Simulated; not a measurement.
# BH4 (doublet): wave-function methods side by side at distance H1–H2 along a hydrogen transfer = 1.179 Å, cc-pVDZ

Aim: climb from Hartree-Fock through coupled cluster and multireference methods for BH4 (doublet) at one geometry and basis, and see what each rung misses.

Method: cc-pVDZ, core rule «outside noble gas», up to 1 orbitals frozen; program: unnamed code, Gaussian basis.

To be run: UHF; CCSD(T) on ROHF; CCSD(T) on UHF; BCCD(T) on ROHF; CISD; CCSDT(Q) on ROHF; CCSDT(Q) on UHF; CCSDTQ on ROHF; CCSDTQ on UHF; CASSCF and MRCISD+Q, 3 electrons in 3 orbitals; CASSCF and NEVPT2, 3 electrons in 3 orbitals; CASSCF and MRCISD+Q, 7 electrons in 8 orbitals; CASSCF and NEVPT2, 7 electrons in 8 orbitals; Full CI.

2 further runs of the same task are left out: 2 for a known fault of the program.

## (1) What is computed

The geometry derives from fragments relaxed apart (PBE0/def2-TZVP) and kept rigid, so it is no stationary point. A hydrogen atom is moved between rigid fragments.

5 atoms, charge 0, spin multiplicity 2.

Atoms are counted from 1 here; the program's logs count them from 0.

Bond lengths: H2–B3 1.242 Å, B3–H4 1.191 Å, B3–H5 1.191 Å. Angles: H2–B3–H4 115.3°, H2–B3–H5 115.3°, H4–B3–H5 129.4°.

In the tables R marks a restricted open-shell determinant and U an unrestricted one; 'pair' is the active space of 3 electrons in 3 orbitals; 'valence' is the active space of 7 electrons in 8 orbitals; energies count from the table's Hartree-Fock row.

## (2) UHF

The input, in.yaml:

```yaml
crystal:
  periodic: [false, false, false]
  atoms:
    - {symbol: H, position_ang: [-2.241394, 0.000000, 0.000000]}
    - {symbol: H, position_ang: [-1.062394, 0.000000, 0.000000]}
    - {symbol: B, position_ang: [0.179606, 0.000000, 0.000000]}
    - {symbol: H, position_ang: [0.688679, 0.000000, 1.077008]}
    - {symbol: H, position_ang: [0.688680, 0.000000, -1.077008]}
basis:
  gaussian: {orbitals: cc-pVDZ}
magnetization: {spin_polarized: true, initial_magnetization: 1}
hamiltonian: {xc: hf}
output: {orbitals: {seedname: orbitals}}
```

The run is started by

```console
$ dft run in.yaml --threads 1 --pin off --events-out ev --progress --plain --max-ram 4096MiB --backend cpu
```

Output:

```text
Functional definition: HF
  name "HF"
  cite "Fock, Z. Phys. 61, 126 (1930) doi:10.1007/BF01340294"
  parent pbe
  exchange = exact_x
  correlation = 0
303 factors; integrals over basis functions are off by at most 1.5e-3 eV
mean field evaluation 1: about -729.9346 eV, gradient 8.6e0 eV
mean field evaluation 2: about -729.9344 eV, gradient 8.6e0 eV
mean field evaluation 4: about -730.9708 eV, gradient 1.1e0 eV
mean field evaluation 8: about -731.0047 eV, gradient 4.4e-2 eV
mean field -731.00470802 eV, -26.8639275270 hartree, gradient 6.7e-5 eV, S^2 0.761011; 0 other end points of the search recorded, 0 dependent functions left out
reference -731.00470802 eV, -26.8639275270 hartree; 5, 4 occupied and 29, 30 virtual orbitals, 303 factors
Total energy: -731.00470802 eV, -26.8639275270 hartree
```

Wall time 0.12 s (1 thread of AMD EPYC 7R13, shared host).

From the report: ⟨S²⟩ of the determinant 0.761 (pure doublet: 0.75).

## (3) CCSD(T) on ROHF

in.yaml, as its differences from that of step 2:

```diff
@@ -10,4 +10,4 @@
   gaussian: {orbitals: cc-pVDZ}
-magnetization: {spin_polarized: true, initial_magnetization: 1}
-hamiltonian: {xc: hf}
-output: {orbitals: {seedname: orbitals}}
+magnetization: {spin_polarized: false, initial_magnetization: 1}
+correlation: {method: ccsd_t, electrons: outside_noble_gas}
+output: {forces: true}
```

Launched as before.

Output, shortened:

```text
Functional definition: HF
  name "HF"
  cite "Fock, Z. Phys. 61, 126 (1930) doi:10.1007/BF01340294"
  parent pbe
[...]
303 factors; integrals over basis functions are off by at most 1.5e-3 eV
[...]
mean field -730.91170959 eV, -26.8605098976 hartree, gradient 1.8e-6 eV, S^2 0.750000; 1 other end points of the search recorded, 0 dependent functions left out
determinant -730.91170959 eV, -26.8605098976 hartree, with singles and doubles -734.40987974 eV, -26.9890652796 hartree
determinant -727.83741615 eV, -26.7475316975 hartree, with singles and doubles -732.07661993 eV, -26.9033195630 hartree
1 core orbitals not correlated: weight in the atoms' cores, before any rotation towards them, 1.000 or more for the frozen orbitals, at most 0.000 for the correlated occupied ones
reference -730.91170959 eV, -26.8605098976 hartree; 4, 3 occupied and 29, 30 virtual orbitals, 303 factors
second order -2.70848817 eV of doubles, -0.04928521 eV of singles
cycle   1  -3.47900783 eV  change   -1.6e-1 eV  update   1.2e-2
[...]
cycle   9  -3.48407883 eV  change   -1.6e-7 eV  update   1.5e-6
perturbative correction -0.05263395 eV, -0.0019342621 hartree
[...]
Total energy: -734.44842237 eV, -26.9904816950 hartree
Atom 0 at    -2.241394     0.000000     0.000000 Å, force    -0.863757     0.000000    -0.000000 eV/Å
Atom 1 at    -1.062394     0.000000     0.000000 Å, force     0.207969     0.000000     0.000000 eV/Å
Atom 2 at     0.179606     0.000000     0.000000 Å, force    -0.321315     0.000000    -0.000000 eV/Å
Atom 3 at     0.688679     0.000000     1.077008 Å, force     0.488552     0.000000     0.190759 eV/Å
Atom 4 at     0.688680     0.000000    -1.077008 Å, force     0.488552    -0.000000    -0.190759 eV/Å
Dipole moment:     0.175797    -0.000000     0.000000 e Å
```

It took 1.1 s on 1 thread of AMD EPYC 7R13, shared host.

From the report: correlation -3.5367 eV; T1 0.021; largest double amplitude 0.04.

## (4) CCSD(T) on UHF

in.yaml, as its differences from that of step 3:

```diff
@@ -10,3 +10,3 @@
   gaussian: {orbitals: cc-pVDZ}
-magnetization: {spin_polarized: false, initial_magnetization: 1}
+magnetization: {spin_polarized: true, initial_magnetization: 1}
 correlation: {method: ccsd_t, electrons: outside_noble_gas}
```

The command is unchanged.

Output, shortened:

```text
Functional definition: HF
  name "HF"
  cite "Fock, Z. Phys. 61, 126 (1930) doi:10.1007/BF01340294"
  parent pbe
[...]
303 factors; integrals over basis functions are off by at most 1.5e-3 eV
[...]
mean field -731.00470802 eV, -26.8639275270 hartree, gradient 2.4e-6 eV, S^2 0.761011; 3 other end points of the search recorded, 0 dependent functions left out
determinant -731.00470802 eV, -26.8639275270 hartree, with singles and doubles -734.40974767 eV, -26.9890604259 hartree
determinant -727.95348821 eV, -26.7517972671 hartree, with singles and doubles -732.06007591 eV, -26.9027115817 hartree
determinant -727.93358703 eV, -26.7510659124 hartree, with singles and doubles -732.07606034 eV, -26.9032989985 hartree
1 core orbitals not correlated: weight in the atoms' cores, before any rotation towards them, 1.000 or more for the frozen orbitals, at most 0.000 for the correlated occupied ones
reference -731.00470802 eV, -26.8639275270 hartree; 4, 3 occupied and 29, 30 virtual orbitals, 303 factors
second order -2.67247557 eV of doubles, -0.00000000 eV of singles
cycle   1  -3.38745038 eV  change   -1.8e-1 eV  update   1.2e-2
[...]
cycle  10  -3.39261400 eV  change   -4.9e-7 eV  update   5.2e-7
perturbative correction -0.05118321 eV, -0.0018809481 hartree
[...]
Total energy: -734.44850523 eV, -26.9904847401 hartree
Atom 0 at    -2.241394     0.000000     0.000000 Å, force    -0.863781     0.000000    -0.000000 eV/Å
Atom 1 at    -1.062394     0.000000     0.000000 Å, force     0.207677    -0.000000     0.000000 eV/Å
Atom 2 at     0.179606     0.000000     0.000000 Å, force    -0.320871     0.000000    -0.000000 eV/Å
Atom 3 at     0.688679     0.000000     1.077008 Å, force     0.488488     0.000000     0.190622 eV/Å
Atom 4 at     0.688680     0.000000    -1.077008 Å, force     0.488488    -0.000000    -0.190621 eV/Å
Dipole moment:     0.175814     0.000000     0.000000 e Å
```

Wall time 1.1 s (1 thread of AMD EPYC 7R13, shared host).

From the report: ⟨S²⟩ of the determinant 0.761 (pure doublet: 0.75); correlation -3.4438 eV; T1 0.010; largest double amplitude 0.04.

## (5) BCCD(T) on ROHF

in.yaml, as its differences from that of step 4:

```diff
@@ -10,4 +10,3 @@
   gaussian: {orbitals: cc-pVDZ}
-magnetization: {spin_polarized: true, initial_magnetization: 1}
-correlation: {method: ccsd_t, electrons: outside_noble_gas}
-output: {forces: true}
+magnetization: {spin_polarized: false, initial_magnetization: 1}
+correlation: {method: bccd_t, electrons: outside_noble_gas}
```

Launched as before.

Output, shortened:

```text
Functional definition: HF
  name "HF"
  cite "Fock, Z. Phys. 61, 126 (1930) doi:10.1007/BF01340294"
  parent pbe
[...]
303 factors; integrals over basis functions are off by at most 1.5e-3 eV
[...]
mean field -730.91170959 eV, -26.8605098976 hartree, gradient 1.8e-6 eV, S^2 0.750000; 1 other end points of the search recorded, 0 dependent functions left out
determinant -730.91170959 eV, -26.8605098976 hartree, with singles and doubles -734.40987974 eV, -26.9890652796 hartree
determinant -727.83741615 eV, -26.7475316975 hartree, with singles and doubles -732.07661993 eV, -26.9033195630 hartree
1 core orbitals not correlated: weight in the atoms' cores, before any rotation towards them, 1.000 or more for the frozen orbitals, at most 0.000 for the correlated occupied ones
reference -730.91170959 eV, -26.8605098976 hartree; 4, 3 occupied and 29, 30 virtual orbitals, 303 factors
second order -2.70848817 eV of doubles, -0.04928521 eV of singles
cycle   1  -3.48305180 eV  change   -1.7e-1 eV  update   1.3e-2
[...]
cycle   8  -3.48428950 eV  change   -6.4e-6 eV  update   7.2e-6
perturbative correction -0.05250579 eV, -0.0019295520 hartree
Total energy: -734.44850487 eV, -26.9904847270 hartree
```

Run time: 0.79 s. Hardware: 1 thread of AMD EPYC 7R13, shared host.

From the report: correlation -3.5368 eV; largest double amplitude 0.04.

## (6) CISD

in.yaml, as its differences from that of step 5:

```diff
@@ -11,2 +11,2 @@
 magnetization: {spin_polarized: false, initial_magnetization: 1}
-correlation: {method: bccd_t, electrons: outside_noble_gas}
+correlation: {active_space: {ras: {orbitals: [3, 1, 29], electrons: 7, max_holes: 2, max_particles: 2}, fixed_orbitals: true}}
```

The command is unchanged.

Output:

```text
Functional definition: HF
  name "HF"
  cite "Fock, Z. Phys. 61, 126 (1930) doi:10.1007/BF01340294"
  parent pbe
  exchange = exact_x
  correlation = 0
303 factors; integrals over basis functions are off by at most 1.5e-3 eV
mean field evaluation 1: about -729.9097 eV, gradient 1.0e1 eV
mean field evaluation 2: about -729.9095 eV, gradient 1.0e1 eV
mean field evaluation 4: about -730.8767 eV, gradient 1.2e0 eV
mean field evaluation 8: about -730.9117 eV, gradient 1.1e-4 eV
mean field -730.91170959 eV, -26.8605098976 hartree, gradient 1.8e-6 eV, S^2 0.750000; 0 other end points of the search recorded, 0 dependent functions left out
reference -730.91170959 eV, -26.8605098976 hartree; 5, 4 occupied and 29, 30 virtual orbitals, 303 factors
state -734.27340343 eV, -26.9840498676 hartree
Total energy: -734.27340343 eV, -26.9840498676 hartree
```

It took 0.54 s on 1 thread of AMD EPYC 7R13, shared host.

From the report: 6,194 determinants.

## (7) CCSDT(Q) on ROHF

in.yaml, as its differences from that of step 6:

```diff
@@ -11,2 +11,2 @@
 magnetization: {spin_polarized: false, initial_magnetization: 1}
-correlation: {active_space: {ras: {orbitals: [3, 1, 29], electrons: 7, max_holes: 2, max_particles: 2}, fixed_orbitals: true}}
+correlation: {method: ccsdt_q, electrons: outside_noble_gas}
```

The command is unchanged.

Output, shortened:

```text
Functional definition: HF
  name "HF"
  cite "Fock, Z. Phys. 61, 126 (1930) doi:10.1007/BF01340294"
  parent pbe
[...]
603 factors; integrals over basis functions are off by at most 2.1e-7 eV
[...]
mean field -730.91171263 eV, -26.8605100094 hartree, gradient 1.8e-6 eV, S^2 0.750000; 1 other end points of the search recorded, 0 dependent functions left out
determinant -730.91171263 eV, -26.8605100094 hartree, with singles and doubles -734.40987976 eV, -26.9890652803 hartree
determinant -727.83742075 eV, -26.7475318666 hartree, with singles and doubles -732.07661207 eV, -26.9033192744 hartree
1 core orbitals not correlated: weight in the atoms' cores, before any rotation towards them, 1.000 or more for the frozen orbitals, at most 0.000 for the correlated occupied ones
reference -730.91171263 eV, -26.8605100094 hartree; 4, 3 occupied and 29, 30 virtual orbitals, 603 factors
second order -2.70850348 eV of doubles, -0.04928514 eV of singles
cycle   1  -3.28818323 eV  change   -5.3e-1 eV  update   5.2e-2
[...]
cycle  13  -3.54927403 eV  change    1.5e-7 eV  update   5.5e-7
perturbative correction -0.00130176 eV, -0.0000478387 hartree
Total energy: -734.46228841 eV, -26.9909912628 hartree
```

Wall time 4.4 s (1 thread of AMD EPYC 7R13, shared host).

From the report: correlation -3.5506 eV; T1 0.021; largest double amplitude 0.04.

## (8) CCSDT(Q) on UHF

in.yaml, as its differences from that of step 7:

```diff
@@ -10,3 +10,3 @@
   gaussian: {orbitals: cc-pVDZ}
-magnetization: {spin_polarized: false, initial_magnetization: 1}
+magnetization: {spin_polarized: true, initial_magnetization: 1}
 correlation: {method: ccsdt_q, electrons: outside_noble_gas}
```

The command is unchanged.

Output, shortened:

```text
Functional definition: HF
  name "HF"
  cite "Fock, Z. Phys. 61, 126 (1930) doi:10.1007/BF01340294"
  parent pbe
[...]
603 factors; integrals over basis functions are off by at most 2.1e-7 eV
[...]
mean field -731.00471084 eV, -26.8639276304 hartree, gradient 2.4e-6 eV, S^2 0.761011; 3 other end points of the search recorded, 0 dependent functions left out
determinant -731.00471084 eV, -26.8639276304 hartree, with singles and doubles -734.40974838 eV, -26.9890604522 hartree
determinant -727.95349329 eV, -26.7517974537 hartree, with singles and doubles -732.06006786 eV, -26.9027112859 hartree
determinant -727.93359160 eV, -26.7510660803 hartree, with singles and doubles -732.07605334 eV, -26.9032987414 hartree
1 core orbitals not correlated: weight in the atoms' cores, before any rotation towards them, 1.000 or more for the frozen orbitals, at most 0.000 for the correlated occupied ones
reference -731.00471084 eV, -26.8639276304 hartree; 4, 3 occupied and 29, 30 virtual orbitals, 603 factors
second order -2.67249125 eV of doubles, -0.00000000 eV of singles
cycle   1  -3.19816186 eV  change   -5.3e-1 eV  update   5.1e-2
[...]
cycle  13  -3.45636379 eV  change    3.5e-7 eV  update   5.2e-7
perturbative correction -0.00126708 eV, -0.0000465642 hartree
Total energy: -734.46234170 eV, -26.9909932211 hartree
```

Wall time 4 s (1 thread of AMD EPYC 7R13, shared host).

From the report: ⟨S²⟩ of the determinant 0.761 (pure doublet: 0.75); correlation -3.4576 eV; T1 0.010; largest double amplitude 0.04.

## (9) CCSDTQ on ROHF

in.yaml, as its differences from that of step 8:

```diff
@@ -10,3 +10,3 @@
   gaussian: {orbitals: cc-pVDZ}
-magnetization: {spin_polarized: true, initial_magnetization: 1}
-correlation: {method: ccsdt_q, electrons: outside_noble_gas}
+magnetization: {spin_polarized: false, initial_magnetization: 1}
+correlation: {method: ccsdtq, electrons: outside_noble_gas}
```

The run is started by

```console
$ dft run in.yaml --threads 2 --pin off --events-out ev --progress --plain --max-ram 24576MiB --backend cuda --devices 0, --max-vram 18GiB
```

Output, shortened:

```text
Functional definition: HF
  name "HF"
  cite "Fock, Z. Phys. 61, 126 (1930) doi:10.1007/BF01340294"
  parent pbe
[...]
603 factors; integrals over basis functions are off by at most 2.1e-7 eV
[...]
mean field -730.91171263 eV, -26.8605100094 hartree, gradient 1.8e-6 eV, S^2 0.750000; 1 other end points of the search recorded, 0 dependent functions left out
determinant -730.91171263 eV, -26.8605100094 hartree, with singles and doubles -734.40987954 eV, -26.9890652721 hartree
determinant -727.83742075 eV, -26.7475318666 hartree, with singles and doubles -732.07661097 eV, -26.9033192337 hartree
1 core orbitals not correlated: weight in the atoms' cores, before any rotation towards them, 1.000 or more for the frozen orbitals, at most 0.000 for the correlated occupied ones
reference -730.91171263 eV, -26.8605100094 hartree; 4, 3 occupied and 29, 30 virtual orbitals, 603 factors
second order -2.70850348 eV of doubles, -0.04928514 eV of singles
cycle   1  -3.28818428 eV  change   -5.3e-1 eV  update   5.2e-2
[...]
cycle  15  -3.55086173 eV  change    2.8e-7 eV  update   2.5e-7
Total energy: -734.46257436 eV, -26.9910017711 hartree
```

Wall time 18 s (1 × H100 (card shared with other runs) with 2 threads of AMD EPYC 7R13, shared host); peak host memory 0.83 GiB.

From the report: correlation -3.5509 eV; T1 0.021; largest double amplitude 0.04.

## (10) CCSDTQ on UHF

in.yaml, as its differences from that of step 9:

```diff
@@ -10,3 +10,3 @@
   gaussian: {orbitals: cc-pVDZ}
-magnetization: {spin_polarized: false, initial_magnetization: 1}
+magnetization: {spin_polarized: true, initial_magnetization: 1}
 correlation: {method: ccsdtq, electrons: outside_noble_gas}
```

Same command.

Output, shortened:

```text
Functional definition: HF
  name "HF"
  cite "Fock, Z. Phys. 61, 126 (1930) doi:10.1007/BF01340294"
  parent pbe
[...]
603 factors; integrals over basis functions are off by at most 2.1e-7 eV
[...]
mean field -731.00471084 eV, -26.8639276304 hartree, gradient 2.4e-6 eV, S^2 0.761011; 3 other end points of the search recorded, 0 dependent functions left out
determinant -731.00471084 eV, -26.8639276304 hartree, with singles and doubles -734.40974793 eV, -26.9890604357 hartree
determinant -727.95349329 eV, -26.7517974537 hartree, with singles and doubles -732.06006440 eV, -26.9027111584 hartree
determinant -727.93359160 eV, -26.7510660803 hartree, with singles and doubles -732.07605140 eV, -26.9032986701 hartree
1 core orbitals not correlated: weight in the atoms' cores, before any rotation towards them, 1.000 or more for the frozen orbitals, at most 0.000 for the correlated occupied ones
reference -731.00471084 eV, -26.8639276304 hartree; 4, 3 occupied and 29, 30 virtual orbitals, 603 factors
second order -2.67249125 eV of doubles, -0.00000000 eV of singles
cycle   1  -3.19816291 eV  change   -5.3e-1 eV  update   5.1e-2
[...]
cycle  15  -3.45789372 eV  change    2.8e-7 eV  update   2.3e-7
Total energy: -734.46260456 eV, -26.9910028808 hartree
```

It took 19 s on 1 × H100 (card shared with other runs) with 2 threads of AMD EPYC 7R13, shared host; peak host memory 0.82 GiB.

From the report: ⟨S²⟩ of the determinant 0.761 (pure doublet: 0.75); correlation -3.4579 eV; T1 0.011; largest double amplitude 0.04.

## (11) CASSCF and MRCISD+Q, 3 electrons in 3 orbitals

in.yaml, as its differences from that of step 10:

```diff
@@ -10,3 +10,3 @@
   gaussian: {orbitals: cc-pVDZ}
-magnetization: {spin_polarized: true, initial_magnetization: 1}
-correlation: {method: ccsdtq, electrons: outside_noble_gas}
+magnetization: {spin_polarized: false, initial_magnetization: 1}
+correlation: {method: fic_mrcisd_q, electrons: outside_noble_gas, active_space: {window: {electrons: 3, orbitals: 3}}}
```

The run is started by

```console
$ dft run in.yaml --threads 1 --pin off --events-out ev --progress --plain --max-ram 4096MiB --backend cpu
```

Output, shortened:

```text
Functional definition: HF
  name "HF"
  cite "Fock, Z. Phys. 61, 126 (1930) doi:10.1007/BF01340294"
  parent pbe
[...]
303 factors; integrals over basis functions are off by at most 1.5e-3 eV
[...]
mean field -730.91170959 eV, -26.8605098976 hartree, gradient 1.8e-6 eV, S^2 0.750000; 0 other end points of the search recorded, 0 dependent functions left out
reference -730.91170959 eV, -26.8605098976 hartree; 5, 4 occupied and 29, 30 virtual orbitals, 303 factors
state -731.35328273 eV, -26.8767374113 hartree
contracted CI cycle   1: correlation 0.00000000 eV, 0.0000000000 hartree, residual 1.38e1 eV
contracted CI cycle   2: correlation -2.87015553 eV, -0.1054762704 hartree, residual 2.26e0 eV
contracted CI cycle   3: correlation -2.94827378 eV, -0.1083470631 hartree, residual 5.26e-1 eV
contracted CI cycle   4: correlation -2.95271207 eV, -0.1085101672 hartree, residual 1.36e-1 eV
[...]
contracted CI cycle   4: correlation -3.02636184 eV, -0.1112167461 hartree, residual 2.00e-1 eV
contracted CI cycle   5: correlation -3.02719204 eV, -0.1112472555 hartree, residual 7.29e-2 eV
contracted CI cycle   6: correlation -3.02730702 eV, -0.1112514810 hartree, residual 2.76e-2 eV
contracted CI cycle   7: correlation -3.02732110 eV, -0.1112519983 hartree, residual 8.47e-3 eV
contracted CI cycle   8: correlation -3.02732238 eV, -0.1112520455 hartree, residual 2.54e-3 eV
contracted CI cycle   9: correlation -3.02732250 eV, -0.1112520497 hartree, residual 8.47e-4 eV
state -731.27072565 eV, -26.8737034946 hartree; corrected -734.47664066 eV, -26.9915186982 hartree
state -731.27072565 eV, -26.8737034946 hartree; corrected -734.47664066 eV, -26.9915186982 hartree
the orbitals are reached from a further start. From the first start the search ends at -731.35328210 eV, -26.8767373880 hartree
WARN: the results are in doubt because another end's mean lies 0.083 eV lower, and its corrected mean 0.009 eV higher
Total energy: -734.47664066 eV, -26.9915186982 hartree
In doubt: another end's mean lies 0.083 eV lower, and its corrected mean 0.009 eV higher
```

Run time: 0.67 s. Hardware: 1 thread of AMD EPYC 7R13, shared host.

From the report: 9 determinants; active occupations 1.98, 1.00, 0.02. Mind the lines of doubt at the end of the log.

(Part 1 of 2 ends here.)
